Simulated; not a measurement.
AlRu: computed property card

AlRu (CsCl type, Pm-3m), a = b = c = 2.9763 Å, α = β = γ = 90.00°.

Space group Pm-3m (No. 221), CsCl type; conventional cell a = b = c = 2.976 Å, α = β = γ = 90.00°.

Method: the unnamed program at the PBEsol level (PAW). Geometry: relaxed at this level of theory. Other levels are named where they apply.

### Cell and energy

* **Volume per atom**: 13.18 Å³
* **Density**: 8.07 g/cm³
* **Formation energy from the elements (no fitted shifts)**: -0.62 eV/atom

### Electronic structure

- Electronic character = metallic (no gap)
- Density of states at the Fermi level = 0.79 states/eV per atom (mean over ±0.08 eV)
- Gap with spin–orbit coupling = none (metallic)

### Mechanics

- Bulk modulus (Birch–Murnaghan fit) = 2190 kbar
- Pressure derivative B′ = 4.4
- Elastic constants (relaxed ions, GPa) = C11 = 340, C12 = 159, C44 = 136
- Mechanical stability = stable (all eigenvalues of C positive)
- Hill bulk and shear moduli = 219 and 116 GPa
- Young's modulus = 295 GPa
- Poisson's ratio = 0.28
- Debye temperature from the elastic constants = 531 K

### Phonons

- Highest zone-centre frequency: 321 cm⁻¹
- Zone-centre stability: no imaginary mode at Γ

Measured values beside these (the calculation is for a static lattice, so differences also hold thermal and zero-point effects unless the basis says static lattice):

| quantity | measured | PBEsol | basis and source |
|---|---|---|---|
| ΔH_f (eV/atom) | -0.64 | -0.62 | room temperature; 298 K; as given in Amanda Wang, Ryan Kingsbury, Matthew McDermott et al., Scientific Reports (2021), doi:10.1038/s41598-021-94550-5 |

The cell was relaxed with PBEsol under the symmetry of its start. The run is not spin-polarised. As this level gives no gap, shear constants depend on the k-mesh and smearing (Fermi–Dirac, 0.1 eV here). As this level gives no gap, phonon frequencies hold no LO–TO term and depend on the k-mesh and smearing (Fermi–Dirac, 0.1 eV here). The references are the lowest solids computed at this level, not always the standard phases. Scalar-relativistic: spin–orbit coupling is off unless named, which matters more the heavier the elements.

Potentials: the later of the program's two PAW sets.
